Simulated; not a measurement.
**PH2+ (triplet): one geometry, many settings at distance P1–H2 = 1.249 Å**

What do other methods and options give for PH2+ (triplet) at this geometry, and how long do they take?

Program: an electronic-structure code, Gaussian basis. Level of theory: the settings change from run to run. These are calculated values, not measurements.

20 further runs of the same task are left out: 16 that didn't finish, 4 set aside as unsound or not needed.

## 1. The geometry

The geometry derives from a PBE0/def2-TZVP stationary point (not a proven minimum). One bond is set to the value named and the two fragments are kept rigid.

3 atoms, charge 1, spin multiplicity 3.

Atoms are counted from 1 here; the program's logs count them from 0.

Bond lengths: P1–H2 1.249 Å, P1–H3 1.416 Å. Angles: H2–P1–H3 122.2°.

## 2. BCCD(T) on UHF/cc-pVDZ

File in.yaml:

```yaml
crystal:
  periodic: [false, false, false]
  atoms:
    - {symbol: P, position_ang: [0.000000, -0.039347, -0.004468]}
    - {symbol: H, position_ang: [0.000000, 0.564208, -1.097959]}
    - {symbol: H, position_ang: [0.000000, 0.644918, 1.235250]}
basis:
  gaussian: {orbitals: cc-pVDZ}
total_charge: 1
magnetization: {spin_polarized: true, initial_magnetization: 2}
correlation: {method: bccd_t, electrons: outside_noble_gas, diis_vectors: 2}
accuracy: high
scf: {lower_state_search: light}
```

Started as:

```console
dft run in.yaml --threads 1 --pin off --events-out ev --progress --plain --max-ram 2393MiB
```

The program printed:

```text
Functional definition: HF
  name "HF"
  cite "Fock, Z. Phys. 61, 126 (1930) doi:10.1007/BF01340294"
  parent pbe
  exchange = exact_x
  correlation = 0
547 factors; integrals over basis functions are off by at most 3.2e-9 eV
mean field evaluation 1: about -9292.5365 eV, gradient 6.9e0 eV
mean field evaluation 2: about -9292.5459 eV, gradient 6.9e0 eV
mean field evaluation 4: about -9293.0930 eV, gradient 6.4e-1 eV
mean field evaluation 8: about -9293.1016 eV, gradient 1.4e-3 eV
mean field evaluation 16: about -9293.0885 eV, gradient 2.2e-1 eV
mean field -9293.10164063 eV, -341.5151862026 hartree, gradient 9.4e-8 eV, S^2 2.007705; 0 other end points of the search recorded, 0 dependent functions left out
5 core orbitals not correlated: weight in the atoms' cores, before any rotation towards them, 1.000 or more for the frozen orbitals, at most 0.000 for the correlated occupied ones
reference -9293.10164063 eV, -341.5151862026 hartree; 4, 2 occupied and 19, 21 virtual orbitals, 547 factors
second order -2.14948689 eV of doubles, -0.00000000 eV of singles
cycle   1  -2.58772775 eV  change   -4.4e-1 eV  update   4.6e-2
cycle   2  -2.74086157 eV  change   -1.5e-1 eV  update   1.8e-2
cycle   3  -2.74562183 eV  change   -4.8e-3 eV  update   5.8e-3
cycle   4  -2.74553493 eV  change    8.7e-5 eV  update   1.7e-3
cycle   5  -2.74554342 eV  change   -8.5e-6 eV  update   6.9e-4
cycle   6  -2.74574248 eV  change   -2.0e-4 eV  update   1.9e-4
cycle   7  -2.74582912 eV  change   -8.7e-5 eV  update   9.7e-5
cycle   8  -2.74585917 eV  change   -3.0e-5 eV  update   4.8e-5
cycle   9  -2.74585607 eV  change    3.1e-6 eV  update   2.0e-5
cycle  10  -2.74585606 eV  change    1.6e-8 eV  update   7.1e-6
cycle  11  -2.74585515 eV  change    9.0e-7 eV  update   2.7e-6
cycle  12  -2.74585516 eV  change   -7.4e-9 eV  update   1.4e-6
cycle  13  -2.74585504 eV  change    1.3e-7 eV  update   6.6e-7
cycle  14  -2.74585510 eV  change   -6.8e-8 eV  update   3.7e-7
cycle  15  -2.74585514 eV  change   -3.3e-8 eV  update   1.9e-7
cycle  16  -2.74585514 eV  change   -4.6e-9 eV  update   9.8e-8
cycle  17  -2.74585511 eV  change    3.4e-8 eV  update   5.6e-8
cycle  18  -2.74585512 eV  change   -1.0e-8 eV  update   3.0e-8
cycle  19  -2.74585511 eV  change    8.4e-9 eV  update   1.9e-8
cycle  20  -2.74585510 eV  change    8.5e-9 eV  update   1.3e-8
cycle  21  -2.74585514 eV  change   -3.9e-8 eV  update   4.4e-8
cycle  22  -2.74585515 eV  change   -6.1e-9 eV  update   1.5e-8
cycle  23  -2.74585514 eV  change    1.4e-9 eV  update   4.0e-9
cycle  24  -2.74585514 eV  change   7.5e-10 eV  update   1.5e-9
cycle  25  -2.74585514 eV  change  -2.0e-11 eV  update  6.1e-10
perturbative correction -0.05421226 eV, -0.0019922637 hartree
Total energy: -9295.90170803 eV, -341.6180867816 hartree
```

Run time: 0.66 s. Hardware: 1 thread of Arm Neoverse V2, shared host.

From the report: ⟨S²⟩ of the determinant 2.008 (pure triplet: 2.00); correlation -2.8001 eV; largest double amplitude 0.04.

## 3. CCSD(T)/cc-pVDZ

in.yaml: that of step 2 with these lines changed.

```diff
@@ -10,4 +10,3 @@
 magnetization: {spin_polarized: true, initial_magnetization: 2}
-correlation: {method: bccd_t, electrons: outside_noble_gas, diis_vectors: 2}
-accuracy: high
-scf: {lower_state_search: light}
+hamiltonian: {xc: {name: PBE}}
+correlation: {method: ccsd_t, electrons: outside_noble_gas}
```

The command is unchanged.

The program printed:

```text
Functional definition: PBE
  name "PBE"
  cite "Perdew, Burke & Ernzerhof, Phys. Rev. Lett. 77, 3865 (1996) doi:10.1103/PhysRevLett.77.3865"
  parent pbe
  parameter kappa = 0.804
  parameter beta = 0.06672455060314922
  exchange = pbe_x(kappa = kappa, mu = beta*pi^2/3)
  correlation = pbe_c(beta = beta)
279 factors; integrals over basis functions are off by at most 1.4e-3 eV
mean field evaluation 1: about -9303.6244 eV, gradient 1.1e1 eV
mean field evaluation 2: about -9303.6222 eV, gradient 1.1e1 eV
mean field evaluation 4: about -9304.4931 eV, gradient 8.0e-1 eV
mean field evaluation 8: about -9304.4985 eV, gradient 1.3e-2 eV
mean field evaluation 16: about -9304.4985 eV, gradient 2.8e-6 eV
mean field -9304.49854723 eV, -341.9340147950 hartree, gradient 2.8e-6 eV, S^2 2.003209; 0 other end points of the search recorded, 0 dependent functions left out
5 core orbitals not correlated: weight in the atoms' cores, before any rotation towards them, 1.000 or more for the frozen orbitals, at most 0.000 for the correlated occupied ones
reference -9292.85188108 eV, -341.5060077083 hartree; 4, 2 occupied and 19, 21 virtual orbitals, 279 factors
second order -2.27578739 eV of doubles, -0.11493480 eV of singles
cycle   1  -2.79308021 eV  change   -4.0e-1 eV  update   4.0e-2
cycle   2  -2.91524884 eV  change   -1.2e-1 eV  update   1.3e-2
cycle   3  -2.92068667 eV  change   -5.4e-3 eV  update   3.3e-3
cycle   4  -2.92130395 eV  change   -6.2e-4 eV  update   1.1e-3
cycle   5  -2.92118567 eV  change    1.2e-4 eV  update   4.3e-4
cycle   6  -2.92123892 eV  change   -5.3e-5 eV  update   1.2e-4
cycle   7  -2.92127299 eV  change   -3.4e-5 eV  update   3.6e-5
cycle   8  -2.92126586 eV  change    7.1e-6 eV  update   1.3e-5
cycle   9  -2.92126376 eV  change    2.1e-6 eV  update   4.7e-6
perturbative correction -0.05647485 eV, -0.0020754123 hartree
Total energy: -9295.82961968 eV, -341.6154375837 hartree
```

Run time: 0.54 s. Hardware: 1 thread of Arm Neoverse V2, shared host.

From the report: ⟨S²⟩ of the determinant 2.003 (pure triplet: 2.00); correlation -2.9777 eV; T1 0.016; largest double amplitude 0.04. The orbitals are Kohn-Sham ones, so correlation energy and T1 don't compare with those on Hartree-Fock orbitals.

## 4. MRCISD+Q(relaxed)(2,3)/def2-SVPD

File in.yaml:

```yaml
crystal:
  periodic: [false, false, false]
  atoms:
    - {symbol: P, position_ang: [0.000000, -0.039347, -0.004468]}
    - {symbol: H, position_ang: [0.000000, 0.564208, -1.097959]}
    - {symbol: H, position_ang: [0.000000, 0.644918, 1.235250]}
basis:
  gaussian: {orbitals: def2-SVPD, point_charges: [{charge: 1.00, position_ang: [4.328, -0.728, -0.472]}]}
total_charge: 1
magnetization: {spin_polarized: false, initial_magnetization: 2}
hamiltonian: {pseudopotentials: {relativity: scalar}}
correlation: {method: fic_mrcisd_q_relaxed, electrons: outside_noble_gas, active_space: {window: {electrons: 2, orbitals: 3}}}
```

Launched as before.

The program printed:

```text
Functional definition: HF
  name "HF"
  cite "Fock, Z. Phys. 61, 126 (1930) doi:10.1007/BF01340294"
  parent pbe
  exchange = exact_x
  correlation = 0
376 factors; integrals over basis functions are off by at most 1.3e-3 eV
mean field evaluation 1: about -9306.4144 eV, gradient 7.9e0 eV
mean field evaluation 2: about -9306.4146 eV, gradient 7.9e0 eV
mean field evaluation 4: about -9306.9561 eV, gradient 6.3e-1 eV
mean field evaluation 8: about -9306.9623 eV, gradient 5.2e-4 eV
mean field -9306.96226526 eV, -342.0245547627 hartree, gradient 2.7e-6 eV, S^2 2.000000; 0 other end points of the search recorded, 0 dependent functions left out
reference -9306.96226526 eV, -342.0245547627 hartree; 9, 7 occupied and 31, 33 virtual orbitals, 376 factors
state -9306.96226526 eV, -342.0245547627 hartree
contracted CI cycle   1: correlation 0.00000000 eV, 0.0000000000 hartree, residual 1.30e1 eV
contracted CI cycle   2: correlation -2.76329051 eV, -0.1015490532 hartree, residual 1.83e0 eV
contracted CI cycle   3: correlation -2.83756063 eV, -0.1042784299 hartree, residual 5.12e-1 eV
contracted CI cycle   4: correlation -2.84341302 eV, -0.1044935010 hartree, residual 1.59e-1 eV
contracted CI cycle   5: correlation -2.84398248 eV, -0.1045144286 hartree, residual 5.46e-2 eV
contracted CI cycle   6: correlation -2.84404763 eV, -0.1045168225 hartree, residual 1.88e-2 eV
contracted CI cycle   7: correlation -2.84405477 eV, -0.1045170849 hartree, residual 5.16e-3 eV
contracted CI cycle   8: correlation -2.84405553 eV, -0.1045171131 hartree, residual 2.06e-3 eV
contracted CI cycle   9: correlation -2.84405565 eV, -0.1045171175 hartree, residual 9.17e-4 eV
state -9306.96226526 eV, -342.0245547627 hartree; corrected -9309.97608641 eV, -342.1353106471 hartree
WARN: 1 active orbitals are nearly empty or full. The corrections depend on them more than the energy does, and are more stable in an active space without them
Total energy: -9309.97608641 eV, -342.1353106471 hartree
Relativity: scalar
```

Wall time 0.54 s (1 thread of Arm Neoverse V2, shared host).

From the report: 9 determinants; active occupations 1.00, 1.00, 0.00. The report marks this result as in doubt.

## 5. CCSD/def2-SVPD

File in.yaml:

```yaml
crystal:
  periodic: [false, false, false]
  atoms:
    - {symbol: P, position_ang: [0.000000, -0.039347, -0.004468]}
    - {symbol: H, position_ang: [0.000000, 0.564208, -1.097959]}
    - {symbol: H, position_ang: [0.000000, 0.644918, 1.235250]}
basis:
  gaussian: {orbitals: def2-SVPD, point_charges: [{charge: -0.50, position_ang: [2.640, 0.259, -0.698]}]}
total_charge: 1
magnetization: {spin_polarized: false, initial_magnetization: 2}
hamiltonian: {xc: {name: PBE}}
correlation: {method: ccsd, electrons: outside_noble_gas}
```

Same command.

The program printed:

```text
Functional definition: PBE
  name "PBE"
  cite "Perdew, Burke & Ernzerhof, Phys. Rev. Lett. 77, 3865 (1996) doi:10.1103/PhysRevLett.77.3865"
  parent pbe
  parameter kappa = 0.804
  parameter beta = 0.06672455060314922
  exchange = pbe_x(kappa = kappa, mu = beta*pi^2/3)
  correlation = pbe_c(beta = beta)
376 factors; integrals over basis functions are off by at most 1.3e-3 eV
mean field evaluation 1: about -9303.4162 eV, gradient 1.3e1 eV
mean field evaluation 2: about -9303.4152 eV, gradient 1.3e1 eV
mean field evaluation 4: about -9304.2000 eV, gradient 1.2e0 eV
mean field evaluation 8: about -9304.2080 eV, gradient 1.4e-2 eV
mean field -9304.20799514 eV, -341.9233372028 hartree, gradient 3.5e-6 eV, S^2 2.000000; 0 other end points of the search recorded, 0 dependent functions left out
mean field evaluation 16: about -9292.2437 eV, gradient 7.0e0 eV
5 core orbitals not correlated: weight in the atoms' cores, before any rotation towards them, 1.000 or more for the frozen orbitals, at most 0.000 for the correlated occupied ones
reference -9292.48796911 eV, -341.4926341904 hartree; 4, 2 occupied and 31, 33 virtual orbitals, 376 factors
second order -2.39144746 eV of doubles, -0.17283702 eV of singles
cycle   1  -2.97748400 eV  change   -4.1e-1 eV  update   4.1e-2
cycle   2  -3.09967963 eV  change   -1.2e-1 eV  update   1.3e-2
cycle   3  -3.10468315 eV  change   -5.0e-3 eV  update   3.2e-3
cycle   4  -3.10515135 eV  change   -4.7e-4 eV  update   1.0e-3
cycle   5  -3.10495155 eV  change    2.0e-4 eV  update   4.1e-4
cycle   6  -3.10499225 eV  change   -4.1e-5 eV  update   1.3e-4
cycle   7  -3.10502756 eV  change   -3.5e-5 eV  update   3.7e-5
cycle   8  -3.10502486 eV  change    2.7e-6 eV  update   1.3e-5
cycle   9  -3.10502264 eV  change    2.2e-6 eV  update   5.0e-6
Total energy: -9295.59299176 eV, -341.6067416679 hartree
```

Run time: 0.66 s. Hardware: 1 thread of Arm Neoverse V2, shared host.

From the report: correlation -3.1050 eV; T1 0.022; largest double amplitude 0.03. The orbitals are Kohn-Sham ones, so correlation energy and T1 don't compare with those on Hartree-Fock orbitals.

(Part 1 of 2 ends here.)
